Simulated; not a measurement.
# BH2+ (singlet): correlated methods under varied settings at angle H2–B1–H3 = 102.0°

Aim: run BH2+ (singlet) at one geometry under a spread of methods and options, and see what each costs and gives.

Program: an electronic-structure code, Gaussian basis. Level of theory: the settings change from run to run. These are calculated values, not measurements.

7 further runs of the same task are left out: 1 for a known fault of the program, 4 that didn't finish, 2 set aside as unsound or not needed.

## (1) The system

The geometry derives from a PBE0/def2-TZVP stationary point (not a proven minimum). One angle is set to the value named; bond lengths are kept.

3 atoms, charge 1, spin multiplicity 1.

Atoms are counted from 1 here; the program's logs count them from 0.

Bond lengths: B1–H2 1.179 Å, B1–H3 1.179 Å. Angles: H2–B1–H3 102.0°.

As a file:

| atom | x (Å) | y (Å) | z (Å) |
| --- | --- | --- | --- |
| B1 | -0.11663 | 0.00000 | 0.00000 |
| H2 | 0.62546 | 0.00000 | -0.91640 |
| H3 | 0.62546 | 0.00000 | 0.91640 |

## (2) CCSD(T) on UHF/def2-TZVP

in.yaml

```yaml
crystal:
  periodic: [false, false, false]
  atoms:
    - {symbol: B, position_ang: [-0.116626, 0.000000, 0.000000]}
    - {symbol: H, position_ang: [0.625457, 0.000000, -0.916396]}
    - {symbol: H, position_ang: [0.625457, 0.000000, 0.916396]}
basis:
  gaussian: {orbitals: def2-TZVP, fitting: {mean_field: def2-universal-jkfit}}
total_charge: 1
magnetization: {spin_polarized: true, initial_magnetization: 0}
correlation: {method: ccsd_t, electrons: valence}
scf: {lower_state_search: off}
```

On the command line:

```sh
dft run in.yaml --threads 1 --pin off --events-out ev --progress --plain --max-ram 2393MiB
```

Standard output:

```text
Functional definition: HF
  name "HF"
  cite "Fock, Z. Phys. 61, 126 (1930) doi:10.1007/BF01340294"
  parent pbe
  exchange = exact_x
  correlation = 0
these checks for a lower state are left out or cut short: stability, starts, cluster_reference, orbital_swaps, neighbouring_geometries, increment
111 factors; integrals over basis functions are off by at most 4.0e-1 eV
mean field evaluation 1: about -690.5593 eV, gradient 7.3e0 eV
mean field evaluation 2: about -690.9395 eV, gradient 1.6e0 eV
mean field evaluation 4: about -690.9739 eV, gradient 9.2e-2 eV
mean field -690.97404470 eV, -25.3928277836 hartree, gradient 5.1e-7 eV, S^2 0.000000; 0 other end points of the search recorded, 0 dependent functions left out
1 core orbitals not correlated: weight in the atoms' cores, before any rotation towards them, 1.000 or more for the frozen orbitals, at most 0.000 for the correlated occupied ones
reference -690.97404470 eV, -25.3928277836 hartree; 2, 2 occupied and 40, 40 virtual orbitals, 111 factors
second order -1.86196071 eV of doubles, -0.00000000 eV of singles
cycle   1  -2.23155499 eV  change   -3.7e-1 eV  update   4.4e-2
cycle   2  -2.38964007 eV  change   -1.6e-1 eV  update   1.8e-2
cycle   3  -2.39657391 eV  change   -6.9e-3 eV  update   5.5e-3
cycle   4  -2.39733045 eV  change   -7.6e-4 eV  update   1.6e-3
cycle   5  -2.39698643 eV  change    3.4e-4 eV  update   4.6e-4
cycle   6  -2.39703386 eV  change   -4.7e-5 eV  update   1.3e-4
cycle   7  -2.39707679 eV  change   -4.3e-5 eV  update   4.4e-5
cycle   8  -2.39706318 eV  change    1.4e-5 eV  update   1.4e-5
cycle   9  -2.39706426 eV  change   -1.1e-6 eV  update   4.0e-6
perturbative correction -0.02914294 eV, -0.0010709832 hartree
Total energy: -693.40025190 eV, -25.4819892537 hartree
Checks for a lower state left out: stability, starts, cluster_reference, orbital_swaps, neighbouring_geometries, increment
```

It took 2.2 s on 1 thread of Intel Xeon at 2.50GHz, shared host.

From the report: ⟨S²⟩ of the determinant 0.000 (pure singlet: 0.00); correlation -2.4262 eV; T1 0.012; largest double amplitude 0.06.

## (3) MP2 on RHF/def2-SVPD

in.yaml

```yaml
crystal:
  periodic: [false, false, false]
  atoms:
    - {symbol: B, position_ang: [-0.116626, 0.000000, 0.000000]}
    - {symbol: H, position_ang: [0.625457, 0.000000, -0.916396]}
    - {symbol: H, position_ang: [0.625457, 0.000000, 0.916396]}
basis:
  gaussian: {orbitals: def2-SVPD}
total_charge: 1
magnetization: {spin_polarized: false}
correlation: {method: mp2, electrons: all}
accuracy: high
```

The command is unchanged.

Standard output:

```text
Functional definition: HF
  name "HF"
  cite "Fock, Z. Phys. 61, 126 (1930) doi:10.1007/BF01340294"
  parent pbe
  exchange = exact_x
  correlation = 0
695 factors; integrals over basis functions are off by at most 2.8e-9 eV
mean field evaluation 1: about -689.7615 eV, gradient 9.7e0 eV
mean field evaluation 2: about -689.7609 eV, gradient 9.7e0 eV
mean field evaluation 4: about -690.1696 eV, gradient 5.6e-1 eV
mean field evaluation 8: about -690.1723 eV, gradient 1.9e-4 eV
mean field -690.17234018 eV, -25.3633656862 hartree, gradient 8.5e-8 eV, S^2 0.000000; 0 other end points of the search recorded, 0 dependent functions left out
reference -690.17234018 eV, -25.3633656862 hartree; 3, 3 occupied and 33, 33 virtual orbitals, 695 factors
second order -1.72289115 eV of doubles, -0.00000000 eV of singles
Total energy: -691.89523133 eV, -25.4266807681 hartree
```

It took 1.4 s on 1 thread of Intel Xeon at 2.50GHz, shared host.

## (4) CISD/def2-SVP

in.yaml

```yaml
crystal:
  periodic: [false, false, false]
  atoms:
    - {symbol: B, position_ang: [-0.116626, 0.000000, 0.000000]}
    - {symbol: H, position_ang: [0.625457, 0.000000, -0.916396]}
    - {symbol: H, position_ang: [0.625457, 0.000000, 0.916396]}
basis:
  gaussian: {orbitals: def2-SVP}
total_charge: 1
correlation: {active_space: {ras: {orbitals: [3, 0, 21], electrons: 6, max_holes: 2, max_particles: 2}, fixed_orbitals: true}}
output: {forces: true}
```

The command is unchanged.

Standard output:

```text
Functional definition: HF
  name "HF"
  cite "Fock, Z. Phys. 61, 126 (1930) doi:10.1007/BF01340294"
  parent pbe
  exchange = exact_x
  correlation = 0
250 factors; integrals over basis functions are off by at most 7.6e-4 eV
mean field evaluation 1: about -689.7545 eV, gradient 9.7e0 eV
mean field evaluation 2: about -689.7542 eV, gradient 9.7e0 eV
mean field evaluation 4: about -690.1578 eV, gradient 5.5e-1 eV
mean field evaluation 8: about -690.1606 eV, gradient 2.7e-6 eV
mean field -690.16061141 eV, -25.3629346615 hartree, gradient 8.3e-7 eV, S^2 0.000000; 0 other end points of the search recorded, 0 dependent functions left out
reference -690.16061141 eV, -25.3629346615 hartree; 3, 3 occupied and 21, 21 virtual orbitals, 250 factors
state -692.30592139 eV, -25.4417733493 hartree
the calculation of the forces begins
Total energy: -692.30592139 eV, -25.4417733493 hartree
Atom 0 at    -0.116626     0.000000     0.000000 Å, force     3.477611    -0.000000     0.000000 eV/Å
Atom 1 at     0.625457     0.000000    -0.916396 Å, force    -1.738805     0.000000    -2.561684 eV/Å
Atom 2 at     0.625457     0.000000     0.916396 Å, force    -1.738805    -0.000000     2.561684 eV/Å
Dipole moment:    -0.298212     0.000000    -0.000000 e Å
```

It took 1.8 s on 1 thread of Intel Xeon at 2.50GHz, shared host.

From the report: 1,594 determinants.

## (5) CISD/STO-3G

in.yaml

```yaml
crystal:
  periodic: [false, false, false]
  atoms:
    - {symbol: B, position_ang: [-0.116626, 0.000000, 0.000000]}
    - {symbol: H, position_ang: [0.625457, 0.000000, -0.916396]}
    - {symbol: H, position_ang: [0.625457, 0.000000, 0.916396]}
basis:
  gaussian: {orbitals: STO-3G}
total_charge: 1
correlation: {active_space: {ras: {orbitals: [2, 0, 4], electrons: 4, max_holes: 2, max_particles: 2}, fixed_orbitals: true}}
accuracy: high
scf: {lower_state_search: light}
output: {forces: true}
```

Same command.

Standard output:

```text
Functional definition: HF
  name "HF"
  cite "Fock, Z. Phys. 61, 126 (1930) doi:10.1007/BF01340294"
  parent pbe
  exchange = exact_x
  correlation = 0
92 factors; integrals over basis functions are off by at most 2.6e-8 eV
mean field evaluation 1: about -681.9993 eV, gradient 1.2e1 eV
mean field evaluation 2: about -681.9939 eV, gradient 1.2e1 eV
mean field evaluation 4: about -682.6576 eV, gradient 7.7e-1 eV
mean field evaluation 8: about -682.6622 eV, gradient 8.4e-7 eV
mean field -682.66218581 eV, -25.0873726036 hartree, gradient 3.2e-8 eV, S^2 0.000000; 0 other end points of the search recorded, 0 dependent functions left out
reference -682.66218581 eV, -25.0873726036 hartree; 3, 3 occupied and 4, 4 virtual orbitals, 92 factors
state -683.88199277 eV, -25.1321996825 hartree
the calculation of the forces begins
Total energy: -683.88199277 eV, -25.1321996825 hartree
Atom 0 at    -0.116626     0.000000     0.000000 Å, force     2.740836     0.000000     0.000000 eV/Å
Atom 1 at     0.625457     0.000000    -0.916396 Å, force    -1.370418     0.000000    -3.138957 eV/Å
Atom 2 at     0.625457     0.000000     0.916396 Å, force    -1.370418    -0.000000     3.138957 eV/Å
Dipole moment:    -0.315123     0.000000     0.000000 e Å
```

Wall time 0.35 s (1 thread of Intel Xeon at 2.50GHz, shared host).

From the report: 31 determinants.

## (6) FCI/6-31++G**

in.yaml

```yaml
crystal:
  periodic: [false, false, false]
  atoms:
    - {symbol: B, position_ang: [-0.116626, 0.000000, 0.000000]}
    - {symbol: H, position_ang: [0.625457, 0.000000, -0.916396]}
    - {symbol: H, position_ang: [0.625457, 0.000000, 0.916396]}
basis:
  gaussian: {orbitals: "6-31++G**", point_charges: [{charge: -0.50, position_ang: [4.756, -0.531, -0.984]}]}
total_charge: 1
correlation: {method: fci, electrons: outside_noble_gas}
scf: {lower_state_search: off}
output: {forces: true}
```

Launched as before.

Standard output:

```text
Functional definition: HF
  name "HF"
  cite "Fock, Z. Phys. 61, 126 (1930) doi:10.1007/BF01340294"
  parent pbe
  exchange = exact_x
  correlation = 0
these checks for a lower state are left out or cut short: starts, cluster_reference, orbital_swaps, neighbouring_geometries, increment
505 factors; integrals over basis functions are off by at most 1.7e-7 eV
mean field evaluation 1: about -691.8598 eV, gradient 9.9e0 eV
mean field evaluation 2: about -691.8579 eV, gradient 9.9e0 eV
mean field evaluation 4: about -692.2435 eV, gradient 5.7e-1 eV
mean field evaluation 8: about -692.2464 eV, gradient 2.1e-6 eV
mean field -692.24643281 eV, -25.4395871841 hartree, gradient 1.7e-6 eV, S^2 0.000000; 0 other end points of the search recorded, 0 dependent functions left out
1 core orbitals not correlated: weight in the atoms' cores, before any rotation towards them, 1.000 or more for the frozen orbitals, at most 0.000 for the correlated occupied ones
reference -692.24643281 eV, -25.4395871841 hartree; 2, 2 occupied and 28, 28 virtual orbitals, 505 factors
state -694.46553361 eV, -25.5211376346 hartree
the calculation of the forces begins
Total energy: -694.46553361 eV, -25.5211376346 hartree
Atom 0 at    -0.116626     0.000000     0.000000 Å, force     4.187696    -0.025408    -0.021751 eV/Å
Atom 1 at     0.625457     0.000000    -0.916396 Å, force    -1.934153    -0.004224    -2.353431 eV/Å
Atom 2 at     0.625457     0.000000     0.916396 Å, force    -1.966697    -0.002678     2.317976 eV/Å
Dipole moment:    -0.241251    -0.002301    -0.006312 e Å
Checks for a lower state left out: starts, cluster_reference, orbital_swaps, neighbouring_geometries, increment
```

Wall time 3.9 s (1 thread of Intel Xeon at 2.50GHz, shared host).

From the report: 189,225 determinants.

## (7) The runs in one table

| level | correlated | functions | energy (eV) | time |
| --- | --- | --- | --- | --- |
| CCSD(T) on UHF/def2-TZVP | valence | 43 | -693.4003 | 2.2 s |
| MP2 on RHF/def2-SVPD | all | 36 | -691.8952 | 1.4 s |
| CISD/def2-SVP | all | 24 | -692.3059 | 1.8 s |
| CISD/STO-3G | outside noble gas | 7 | -683.8820 | 0.35 s |
| FCI/6-31++G** (beside a point charge) | outside noble gas | 31 | -694.4655 | 3.9 s |

## (8) What came out

| quantity | value |
| --- | --- |
| runs | 5 |
| quickest | CISD/STO-3G, 0.35 s |
| slowest | FCI/6-31++G** (beside a point charge), 3.9 s |

What this shows: Total energies in different bases, with other cores or another treatment of relativity can't be set against each other. FCI/6-31++G** (beside a point charge) took 11 times as long as CISD/STO-3G; the jobs differ in more than the method.
